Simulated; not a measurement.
Results of r²SCAN (PAW) for rock-salt CaTe.

Run with plane-wave cutoff 560 eV, 10×10×10 k mesh, Fermi–Dirac smearing 0.01 eV, scalar-relativistic PAW data made under PBE.

Computed points:

| V (Å³/atom) | E − E_lowest (meV/atom) |
|---|---|
| 30.513 | 16.23 |
| 31.162 | 6.97 |
| 31.812 | 1.69 |
| 32.461 | 0.00 |
| 33.110 | 1.56 |
| 33.759 | 6.05 |
| 34.409 | 13.20 |

**Question.** Estimate the bulk modulus and its pressure derivative from these points.

**Answer.** V0 = 32.463 Å³/atom, B0 = 40.0 GPa, B′ = 4.1 (fit to the energies at full precision).

Measured, for comparison: bulk modulus 41.8 GPa (temperature not stated, no zero-point or thermal correction; as tabulated in Roshan et al. (2021), arXiv:2110.13857); equilibrium volume per atom 31.98 Å³/atom (room temperature, no zero-point or thermal correction; as tabulated in Lucero et al. (2012), arXiv:1111.4515). Computed (rounded) less measured: bulk modulus -4 %, equilibrium volume per atom +1.5 %.

Spin–orbit coupling is not included.

It cost very roughly 80 core-seconds of CPU time.
